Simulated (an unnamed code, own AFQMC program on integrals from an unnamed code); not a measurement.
**CH4Si (singlet): AFQMC on the coupled-cluster ladder at scale of all distances = 1.308, 6-31G**

Aim: compute CH4Si (singlet) with auxiliary-field quantum Monte Carlo on the same integrals as coupled cluster, and set the energies side by side.

Method: 6-31G, frozen cores; program: unnamed code, Gaussian basis, and an in-house AFQMC program on its integrals; all values are calculated.

The runs, in order: PBE (unrestricted); r2SCAN (unrestricted); PBE0 (unrestricted); B3LYP (unrestricted); wB97M-V (unrestricted); B2PLYP (unrestricted); CCSD(T) on RHF; CCSDT(Q) on RHF; Phaseless AFQMC, CISD trial on RHF; UHF; CCSD(T) on UHF; CCSDT(Q) on UHF; Phaseless AFQMC, CISD trial on UHF.

9 further runs of the same task are left out: 9 that didn't finish.

### Step 1. The system

The geometry derives from a PBE0/def2-TZVP stationary point (not a proven minimum). All distances are scaled together.

6 atoms, charge 0, spin multiplicity 1.

Atoms are counted from 1 here; the program's logs count them from 0.

No contacts short enough for the rule that draws bonds.

### Step 2. PBE (unrestricted)

File in.yaml:

```yaml
crystal:
  periodic: [false, false, false]
  atoms:
    - {symbol: Si, position_ang: [0.000000, 0.000000, 0.693095]}
    - {symbol: C, position_ang: [0.000000, 0.000000, -1.528909]}
    - {symbol: H, position_ang: [0.000000, 1.627748, 1.736538]}
    - {symbol: H, position_ang: [0.000000, -1.627748, 1.736538]}
    - {symbol: H, position_ang: [0.000000, 1.200051, -2.283518]}
    - {symbol: H, position_ang: [0.000000, -1.200051, -2.283518]}
basis:
  gaussian: {orbitals: 6-31G}
magnetization: {spin_polarized: true, initial_magnetization: 0}
hamiltonian: {xc: {name: PBE}}
output: {orbitals: {seedname: orbitals}}
```

On the command line:

```bash
dft run in.yaml --threads 1 --pin off --events-out ev --progress --plain --max-ram 1382MiB
```

Output:

```text
Functional definition: PBE
  name "PBE"
  cite "Perdew, Burke & Ernzerhof, Phys. Rev. Lett. 77, 3865 (1996) doi:10.1103/PhysRevLett.77.3865"
  parent pbe
  parameter kappa = 0.804
  parameter beta = 0.06672455060314922
  exchange = pbe_x(kappa = kappa, mu = beta*pi^2/3)
  correlation = pbe_c(beta = beta)
395 factors; integrals over basis functions are off by at most 2.9e-4 eV
mean field evaluation 1: about -8957.2433 eV, gradient 3.6e1 eV
mean field evaluation 2: about -8859.5422 eV, gradient 7.0e1 eV
mean field evaluation 4: about -8961.7107 eV, gradient 2.2e1 eV
mean field evaluation 8: about -8965.4310 eV, gradient 1.6e0 eV
mean field evaluation 16: about -8965.4420 eV, gradient 1.5e-4 eV
mean field evaluation 32: about -8963.9889 eV, gradient 1.1e-1 eV
mean field -8965.44969498 eV, -329.4741992905 hartree, gradient 1.0e-5 eV, S^2 0.168425; 7 other end points of the search recorded, 0 dependent functions left out
reference -8965.44972543 eV, -329.4742004095 hartree; 12, 12 occupied and 18, 18 virtual orbitals, 395 factors
Total energy: -8965.44972543 eV, -329.4742004095 hartree
```

It took 2.8 s on 1 thread of Arm Neoverse V1, shared host.

From the report: ⟨S²⟩ of the determinant 0.168 (pure singlet: 0.00).

### Step 3. r2SCAN (unrestricted)

in.yaml, as its differences from that of step 2:

```diff
@@ -12,3 +12,2 @@
 magnetization: {spin_polarized: true, initial_magnetization: 0}
-hamiltonian: {xc: {name: PBE}}
-output: {orbitals: {seedname: orbitals}}
+hamiltonian: {xc: {name: r2SCAN}}
```

Same command.

Output:

```text
Functional definition: r2SCAN
  name "r2SCAN"
  cite "Furness, Kaplan, Ning, Perdew & Sun, J. Phys. Chem. Lett. 11, 8208 (2020) doi:10.1021/acs.jpclett.0c02405"
  cite "Furness, Kaplan, Ning, Perdew & Sun, J. Phys. Chem. Lett. 11, 9248 (2020) doi:10.1021/acs.jpclett.0c03077"
  parent r2scan
  parameter k0 = 0.174
  parameter k1 = 0.065
  parameter a1 = 4.9479
  exchange = r2scan_x(k0 = k0, k1 = k1, a1 = a1)
  correlation = r2scan_c
395 factors; integrals over basis functions are off by at most 2.9e-4 eV
mean field evaluation 1: about -8962.6773 eV, gradient 3.1e1 eV
mean field evaluation 2: about -8923.6745 eV, gradient 6.0e1 eV
mean field evaluation 4: about -8967.1805 eV, gradient 1.4e1 eV
mean field evaluation 8: about -8969.1300 eV, gradient 8.5e-2 eV
mean field evaluation 16: about -8969.1922 eV, gradient 4.8e-1 eV
mean field evaluation 32: about -8969.2623 eV, gradient 4.8e-1 eV
mean field -8969.28966353 eV, -329.6153155319 hartree, gradient 9.9e-6 eV, S^2 0.590246; 5 other end points of the search recorded, 0 dependent functions left out
reference -8969.28967389 eV, -329.6153159127 hartree; 12, 12 occupied and 18, 18 virtual orbitals, 395 factors
Total energy: -8969.28967389 eV, -329.6153159127 hartree
```

Run time: 7 s. Hardware: 1 thread of Arm Neoverse V1, shared host.

From the report: ⟨S²⟩ of the determinant 0.590 (pure singlet: 0.00). The determinant is far from a pure spin state, so its energy mixes those of several spin states (harmless only where they are near-degenerate, as at dissociation).

### Step 4. PBE0 (unrestricted)

in.yaml, as its differences from that of step 3:

```diff
@@ -12,2 +12,3 @@
 magnetization: {spin_polarized: true, initial_magnetization: 0}
-hamiltonian: {xc: {name: r2SCAN}}
+hamiltonian: {xc: {name: PBE0}}
+output: {orbitals: {seedname: orbitals}}
```

The command is unchanged.

Output:

```text
Functional definition: PBE0
  name "PBE0"
  cite "Adamo & Barone, J. Chem. Phys. 110, 6158 (1999) doi:10.1063/1.478522"
  cite "Perdew, Burke & Ernzerhof, Phys. Rev. Lett. 77, 3865 (1996) doi:10.1103/PhysRevLett.77.3865"
  parent pbe
  parameter a = 0.25
  parameter kappa = 0.804
  parameter beta = 0.06672455060314922
  exchange = (1 - a)*pbe_x(kappa = kappa, mu = beta*pi^2/3) + a*exact_x
  correlation = pbe_c(beta = beta)
395 factors; integrals over basis functions are off by at most 2.9e-4 eV
mean field evaluation 1: about -8960.8086 eV, gradient 2.7e1 eV
mean field evaluation 2: about -8937.0857 eV, gradient 5.1e1 eV
mean field evaluation 4: about -8965.4316 eV, gradient 3.3e0 eV
mean field evaluation 8: about -8965.5355 eV, gradient 3.2e-1 eV
mean field evaluation 16: about -8965.6248 eV, gradient 5.4e-1 eV
mean field evaluation 32: about -8965.7447 eV, gradient 1.4e-1 eV
mean field -8965.74539251 eV, -329.4850659742 hartree, gradient 1.2e-5 eV, S^2 0.601415; 3 other end points of the search recorded, 0 dependent functions left out
reference -8965.74541610 eV, -329.4850668410 hartree; 12, 12 occupied and 18, 18 virtual orbitals, 395 factors
Total energy: -8965.74541610 eV, -329.4850668410 hartree
```

Wall time 2.7 s (1 thread of Arm Neoverse V1, shared host).

From the report: ⟨S²⟩ of the determinant 0.601 (pure singlet: 0.00). The determinant is far from a pure spin state, so its energy mixes those of several spin states (harmless only where they are near-degenerate, as at dissociation).

### Step 5. B3LYP (unrestricted)

in.yaml, as its differences from that of step 4:

```diff
@@ -12,3 +12,2 @@
 magnetization: {spin_polarized: true, initial_magnetization: 0}
-hamiltonian: {xc: {name: PBE0}}
-output: {orbitals: {seedname: orbitals}}
+hamiltonian: {xc: {name: B3LYP}}
```

Same command.

Output:

```text
Functional definition: B3LYP
  name "B3LYP"
  cite "Stephens, Devlin, Chabalowski & Frisch, J. Phys. Chem. 98, 11623 (1994) doi:10.1021/j100096a001"
  cite "Becke, Phys. Rev. A 38, 3098 (1988) doi:10.1103/PhysRevA.38.3098"
  cite "Lee, Yang & Parr, Phys. Rev. B 37, 785 (1988) doi:10.1103/PhysRevB.37.785"
  cite "Vosko, Wilk & Nusair, Can. J. Phys. 58, 1200 (1980) doi:10.1139/p80-159"
  parameter a0 = 0.2
  parameter ax = 0.72
  parameter ac = 0.81
  exchange = (1 - a0 - ax)*slater_x + ax*b88_x + a0*exact_x
  correlation = (1 - ac)*vwn_rpa_c + ac*lyp_c
395 factors; integrals over basis functions are off by at most 2.9e-4 eV
mean field evaluation 1: about -8965.2122 eV, gradient 3.0e1 eV
mean field evaluation 2: about -8934.8183 eV, gradient 5.6e1 eV
mean field evaluation 4: about -8970.9128 eV, gradient 5.0e0 eV
mean field evaluation 8: about -8971.2033 eV, gradient 8.4e-1 eV
mean field evaluation 16: about -8971.2082 eV, gradient 2.6e-5 eV
mean field evaluation 32: about -8967.8874 eV, gradient 5.5e0 eV
mean field -8971.32232035 eV, -329.6900142923 hartree, gradient 2.5e-5 eV, S^2 0.483622; 4 other end points of the search recorded, 0 dependent functions left out
reference -8971.32254136 eV, -329.6900224143 hartree; 12, 12 occupied and 18, 18 virtual orbitals, 395 factors
Total energy: -8971.32254136 eV, -329.6900224143 hartree
```

It took 3.1 s on 1 thread of Arm Neoverse V1, shared host.

From the report: ⟨S²⟩ of the determinant 0.484 (pure singlet: 0.00).

### Step 6. wB97M-V (unrestricted)

in.yaml, as its differences from that of step 5:

```diff
@@ -12,2 +12,3 @@
 magnetization: {spin_polarized: true, initial_magnetization: 0}
-hamiltonian: {xc: {name: B3LYP}}
+hamiltonian: {xc: {name: wB97M-V}}
+output: {orbitals: {seedname: orbitals}}
```

The command is unchanged.

Output:

```text
Functional definition: wB97M-V
  name "wB97M-V"
  cite "Mardirossian & Head-Gordon, J. Chem. Phys. 144, 214110 (2016) doi:10.1063/1.4952647"
  cite "Becke, J. Chem. Phys. 107, 8554 (1997) doi:10.1063/1.475007"
  cite "Vydrov & Van Voorhis, J. Chem. Phys. 133, 244103 (2010) doi:10.1063/1.3521275"
  # Of w^i u^j: cxij and so on, Table III.
  parameter omega = 0.3/bohr
  parameter cx = 0.15
  parameter cx01 = 1.007
  parameter cx10 = 0.259
  parameter css00 = 0.443
  parameter css04 = -1.437
  parameter css10 = -4.535
  parameter css20 = -3.390
  parameter css43 = 4.278
  parameter cos00 = 1.000
  parameter cos10 = 1.358
  parameter cos20 = 2.924
  parameter cos21 = -8.812
  parameter cos60 = -1.390
  parameter cos61 = 9.142
  parameter b = 6.0
  parameter c = 0.01
  gx(w, u) = 1 - cx + cx01*u + cx10*w
  gss(w, u) = css00 + css04*u^4 + css10*w + css20*w^2 + css43*w^4*u^3
  gos(w, u) = cos00 + cos10*w + (cos20 + cos21*u)*w^2 + (cos60 + cos61*u)*w^6
  exchange = spin_sum(e_x_unif_sr(omega)*gx(b97_w, b97_u_x)) + cx*exact_x_sr(omega) + exact_x_lr(omega)
  correlation = spin_sum(e_c_pw_mod_same_spin*gss(b97_w, b97_u_same))
      + integral(e_c_pw_mod_opposite_spin*gos(b97_w_opposite, b97_u_opposite)) + vv10(b, c)
395 factors; integrals over basis functions are off by at most 2.9e-4 eV
155 factors; integrals over basis functions are off by at most 7.9e-6 eV
mean field evaluation 1: about -8966.1837 eV, gradient 1.8e1 eV
mean field evaluation 2: about -8961.7073 eV, gradient 3.1e1 eV
mean field evaluation 4: about -8968.5577 eV, gradient 6.5e-1 eV
mean field evaluation 8: about -8968.5861 eV, gradient 1.2e-1 eV
mean field evaluation 16: about -8968.5865 eV, gradient 5.1e-5 eV
mean field evaluation 32: about -8968.5743 eV, gradient 1.9e0 eV
mean field -8968.72490735 eV, -329.5945611250 hartree, gradient 2.0e-5 eV, S^2 0.526514; 5 other end points of the search recorded, 0 dependent functions left out
reference -8968.72494341 eV, -329.5945624503 hartree; 12, 12 occupied and 18, 18 virtual orbitals, 395 factors
Total energy: -8968.72494341 eV, -329.5945624503 hartree
```

Wall time 16 s (1 thread of Arm Neoverse V1, shared host).

From the report: ⟨S²⟩ of the determinant 0.527 (pure singlet: 0.00). The determinant is far from a pure spin state, so its energy mixes those of several spin states (harmless only where they are near-degenerate, as at dissociation).

### Step 7. B2PLYP (unrestricted)

in.yaml, as its differences from that of step 6:

```diff
@@ -12,3 +12,3 @@
 magnetization: {spin_polarized: true, initial_magnetization: 0}
-hamiltonian: {xc: {name: wB97M-V}}
-output: {orbitals: {seedname: orbitals}}
+hamiltonian: {xc: {name: B2PLYP}}
+correlation: {electrons: outside_noble_gas}
```

The command is unchanged.

Output:

```text
Functional definition: B2PLYP
  name "B2PLYP"
  cite "Grimme, J. Chem. Phys. 124, 034108 (2006) doi:10.1063/1.2148954"
  cite "Becke, Phys. Rev. A 38, 3098 (1988) doi:10.1103/PhysRevA.38.3098"
  cite "Lee, Yang & Parr, Phys. Rev. B 37, 785 (1988) doi:10.1103/PhysRevB.37.785"
  parameter a = 0.53
  parameter c = 0.27
  exchange = (1 - a)*b88_x + a*exact_x
  correlation = (1 - c)*lyp_c + c*(mp2_os + mp2_ss)
395 factors; integrals over basis functions are off by at most 2.9e-4 eV
mean field evaluation 1: about -8959.7840 eV, gradient 2.0e1 eV
mean field evaluation 2: about -8959.7806 eV, gradient 2.0e1 eV
mean field evaluation 4: about -8962.4265 eV, gradient 3.5e0 eV
mean field evaluation 8: about -8962.5445 eV, gradient 2.8e-1 eV
mean field evaluation 16: about -8962.7264 eV, gradient 1.1e0 eV
mean field evaluation 32: about -8963.1240 eV, gradient 1.7e-1 eV
mean field evaluation 64: about -8960.1701 eV, gradient 7.4e0 eV
mean field -8963.12567758 eV, -329.3887932262 hartree, gradient 2.3e-6 eV, S^2 0.787024; 9 other end points of the search recorded, 0 dependent functions left out
6 core orbitals not correlated: weight in the atoms' cores, before any rotation towards them, 1.000 or more for the frozen orbitals, at most 0.000 for the correlated occupied ones
reference -8963.12581818 eV, -329.3887983932 hartree; 6, 6 occupied and 18, 18 virtual orbitals, 395 factors
second order -5.61137132 eV of doubles, -0.00000000 eV of singles
Total energy: -8964.64088844 eV, -329.4444761982 hartree
```

Run time: 4.5 s. Hardware: 1 thread of Arm Neoverse V1, shared host.

From the report: ⟨S²⟩ of the determinant 0.787 (pure singlet: 0.00). The determinant is far from a pure spin state, so its energy mixes those of several spin states (harmless only where they are near-degenerate, as at dissociation).

### Step 8. CCSD(T) on RHF

in.yaml, as its differences from that of step 7:

```diff
@@ -11,4 +11,3 @@
   gaussian: {orbitals: 6-31G}
-magnetization: {spin_polarized: true, initial_magnetization: 0}
-hamiltonian: {xc: {name: B2PLYP}}
-correlation: {electrons: outside_noble_gas}
+magnetization: {spin_polarized: false}
+correlation: {method: ccsd_t, electrons: outside_noble_gas, hamiltonian_folder: ham}
```

The command is unchanged.

Output:

```text
Functional definition: HF
  name "HF"
  cite "Fock, Z. Phys. 61, 126 (1930) doi:10.1007/BF01340294"
  parent pbe
  exchange = exact_x
  correlation = 0
395 factors; integrals over basis functions are off by at most 2.9e-4 eV
mean field evaluation 1: about -8943.7351 eV, gradient 1.5e1 eV
mean field evaluation 2: about -8943.7341 eV, gradient 1.5e1 eV
mean field evaluation 4: about -8944.7236 eV, gradient 2.2e0 eV
mean field evaluation 8: about -8944.7695 eV, gradient 1.9e-1 eV
mean field evaluation 16: about -8944.7627 eV, gradient 5.1e-1 eV
mean field evaluation 32: about -8941.1429 eV, gradient 1.4e-2 eV
mean field -8944.77085897 eV, -328.7142660838 hartree, gradient 2.7e-6 eV, S^2 0.000000; 1 other end points of the search recorded, 0 dependent functions left out; unrestricted orbitals would lower it
mean field evaluation 64: about -8946.3360 eV, gradient 2.3e-4 eV
unrestricted determinant -8946.33602314 eV, -328.7717848060 hartree, S^2 1.0514
6 core orbitals not correlated: weight in the atoms' cores, before any rotation towards them, 1.000 or more for the frozen orbitals, at most 0.000 for the correlated occupied ones
reference -8944.77085897 eV, -328.7142660838 hartree; 6, 6 occupied and 18, 18 virtual orbitals, 395 factors
second order -5.90427673 eV of doubles, -0.00000000 eV of singles
cycle   1  -6.07612855 eV  change   -5.4e-1 eV  update   1.3e-1
cycle   2  -6.67224612 eV  change   -6.0e-1 eV  update   6.7e-2
cycle   3  -6.94970421 eV  change   -2.8e-1 eV  update   3.6e-2
cycle   4  -7.01573138 eV  change   -6.6e-2 eV  update   1.6e-2
cycle   5  -7.04104856 eV  change   -2.5e-2 eV  update   6.9e-3
cycle   6  -7.03802271 eV  change    3.0e-3 eV  update   1.8e-3
cycle   7  -7.03950032 eV  change   -1.5e-3 eV  update   7.0e-4
cycle   8  -7.04002653 eV  change   -5.3e-4 eV  update   2.3e-4
cycle   9  -7.03998860 eV  change    3.8e-5 eV  update   7.9e-5
cycle  10  -7.04001341 eV  change   -2.5e-5 eV  update   2.7e-5
cycle  11  -7.04000171 eV  change    1.2e-5 eV  update   1.2e-5
cycle  12  -7.03999561 eV  change    6.1e-6 eV  update   5.2e-6
perturbative correction -0.38202593 eV, -0.0140391942 hartree
WARN: these amplitudes may be one of several solutions (largest doubles amplitude 0.34, level shift 1.13 eV)
Total energy: -8952.19288052 eV, -328.9870203447 hartree
```

It took 0.54 s on 1 thread of Arm Neoverse V1, shared host.

From the report: correlation -7.4220 eV; T1 0.020; largest double amplitude 0.34. The report flags that the cluster equations may have other roots.

This run also writes the integrals to the folder ham.

### Step 9. CCSDT(Q) on RHF

in.yaml, as its differences from that of step 8:

```diff
@@ -12,2 +12,2 @@
 magnetization: {spin_polarized: false}
-correlation: {method: ccsd_t, electrons: outside_noble_gas, hamiltonian_folder: ham}
+correlation: {method: ccsdt_q, electrons: outside_noble_gas}
```

The command is unchanged.

Output:

```text
Functional definition: HF
  name "HF"
  cite "Fock, Z. Phys. 61, 126 (1930) doi:10.1007/BF01340294"
  parent pbe
  exchange = exact_x
  correlation = 0
689 factors; integrals over basis functions are off by at most 7.8e-8 eV
mean field evaluation 1: about -8943.7350 eV, gradient 1.5e1 eV
mean field evaluation 2: about -8943.7341 eV, gradient 1.5e1 eV
mean field evaluation 4: about -8944.7237 eV, gradient 2.2e0 eV
mean field evaluation 8: about -8944.7696 eV, gradient 1.9e-1 eV
mean field evaluation 16: about -8944.7627 eV, gradient 5.1e-1 eV
mean field evaluation 32: about -8941.1430 eV, gradient 1.4e-2 eV
mean field -8944.77094902 eV, -328.7142693930 hartree, gradient 2.7e-6 eV, S^2 0.000000; 1 other end points of the search recorded, 0 dependent functions left out; unrestricted orbitals would lower it
unrestricted determinant -8946.33610455 eV, -328.7717877977 hartree, S^2 1.0514
6 core orbitals not correlated: weight in the atoms' cores, before any rotation towards them, 1.000 or more for the frozen orbitals, at most 0.000 for the correlated occupied ones
reference -8944.77094902 eV, -328.7142693930 hartree; 6, 6 occupied and 18, 18 virtual orbitals, 689 factors
second order -5.90436323 eV of doubles, -0.00000000 eV of singles
cycle   1  -6.07613845 eV  change   -5.3e-1 eV  update   1.4e-1
cycle   2  -6.73455910 eV  change   -6.6e-1 eV  update   8.5e-2
cycle   3  -7.30795101 eV  change   -5.7e-1 eV  update   5.0e-2
cycle   4  -7.36292684 eV  change   -5.5e-2 eV  update   2.1e-2
cycle   5  -7.41065699 eV  change   -4.8e-2 eV  update   1.3e-2
cycle   6  -7.42698817 eV  change   -1.6e-2 eV  update   5.3e-3
cycle   7  -7.42330979 eV  change    3.7e-3 eV  update   2.0e-3
cycle   8  -7.42316538 eV  change    1.4e-4 eV  update   9.5e-4
cycle   9  -7.42471940 eV  change   -1.6e-3 eV  update   4.5e-4
cycle  10  -7.42471237 eV  change    7.0e-6 eV  update   2.2e-4
cycle  11  -7.42468454 eV  change    2.8e-5 eV  update   1.2e-4
cycle  12  -7.42472989 eV  change   -4.5e-5 eV  update   5.2e-5
cycle  13  -7.42473436 eV  change   -4.5e-6 eV  update   2.3e-5
cycle  14  -7.42478701 eV  change   -5.3e-5 eV  update   1.0e-5
cycle  15  -7.42477419 eV  change    1.3e-5 eV  update   4.7e-6
cycle  16  -7.42476555 eV  change    8.6e-6 eV  update   2.0e-6
cycle  17  -7.42476228 eV  change    3.3e-6 eV  update   8.8e-7
cycle  18  -7.42476146 eV  change    8.1e-7 eV  update   4.7e-7
perturbative correction -0.04309533 eV, -0.0015837240 hartree
WARN: these amplitudes may be one of several solutions (largest doubles amplitude 0.37, level shift 1.13 eV)
Total energy: -8952.23880581 eV, -328.9887080681 hartree
```

Wall time 2.2 s (1 thread of Arm Neoverse V1, shared host).

From the report: correlation -7.4679 eV; T1 0.019; largest double amplitude 0.37. The report flags that the cluster equations may have other roots.

### Step 10. Phaseless AFQMC, CISD trial on RHF

It reads the integrals that the CCSD(T) run on this determinant wrote.

On the command line:

```bash
afqmc ham --method phaseless --trial cisd --walkers 70 --populations 1 --least-time 40 --time-step 0.005 --steps-per-block 50 --equilibration-blocks 40 --max-blocks 300 --target-error 0.00084 --factor-cut 1e-05 --seed 2392 --release-times 0.24,0.51,0.99,1.62,2.4 --release-step 0.03 --release-every 4 --taylor-order 6
```

Output:

```text
orbitals 24  electrons 6 6  factors 161 of 395
reference energy -328.71426608 Eh
CCSD correlation -0.25871487 Eh in 13 cycles, weight of the determinant in the CISD state 0.7439
energy of the start -328.972981 Eh
 block  time / (1/Eh)  mean weight  energy / Eh
     1     0.250  1.0007  -328.966210
     2     0.500  1.0010  -328.965123
     3     0.750  1.0002  -328.967195
     4     1.000  0.9989  -328.971492
     5     1.250  0.9999  -328.967641
     6     1.500  1.0000  -328.971660
     7     1.750  1.0002  -328.975672
     8     2.000  1.0003  -328.979426
     9     2.250  0.9988  -328.994186
    10     2.500  1.0004  -329.007482
    17     4.250  1.0010  -328.994629
    25     6.250  1.0004  -328.971442
    33     8.250  1.0002  -328.988330
    41    10.250  0.9996  -328.980899
    49    12.250  0.9971  -328.983093
    57    14.250  0.9998  -328.984178
    65    16.250  1.0009  -328.978495
    73    18.250  1.0013  -328.973433
    81    20.250  0.9994  -329.011381
    89    22.250  0.9978  -328.989430
    97    24.250  0.9993  -329.004216
   105    26.250  0.9986  -328.988523
   113    28.250  0.9988  -329.000949
   121    30.250  1.0011  -328.972625
   129    32.250  1.0016  -328.972156
   137    34.250  1.0003  -328.980636
   145    36.250  0.9992  -328.996658
   153    38.250  0.9995  -328.975783
   161    40.250  0.9998  -328.995783
   169    42.250  1.0011  -328.965294
   177    44.250  0.9998  -328.985744
   185    46.250  1.0003  -328.981506
   193    48.250  1.0005  -328.996205
   201    50.250  0.9992  -328.985604
   209    52.250  1.0002  -328.991574
   217    54.250  1.0000  -328.974546
   225    56.250  1.0004  -328.976568
   233    58.250  1.0016  -328.980006
   241    60.250  0.9983  -328.979733
   249    62.250  0.9995  -328.986286
   257    64.250  1.0011  -328.976605
   265    66.250  0.9992  -328.999968
   273    68.250  1.0000  -328.994192
   281    70.250  0.9981  -328.975863
   289    72.250  1.0010  -328.979003
   297    74.250  0.9996  -328.997416
   305    76.250  1.0008  -328.982523
   313    78.250  0.9996  -328.977195
   321    80.250  1.0016  -328.987190
   329    82.250  0.9997  -328.975815
   337    84.250  1.0018  -328.996616
blocks merged  error / Eh  count
     1  0.000656  300
     2  0.000819  150
     4  0.001024  75
     8  0.001192  37
    16  0.001260  18
    32  0.001399  9
released: time / (1/Eh)  energy / Eh  error  mean overlap
  0.24  -328.983434  0.001224  1.0020
  0.51  -328.984706  0.001280  1.0072
  0.99  -328.985617  0.001017  1.0120
  1.62  -328.986472  0.001367  1.0104
  2.40  -328.988573  0.001187  1.0028
energy -328.984319 +/- 0.001260 Eh
```

Energy -8952.1194 ± 0.0343 eV. Caveats: constraint bias not in the error; other roots.

(Part 1 of 2 ends here.)
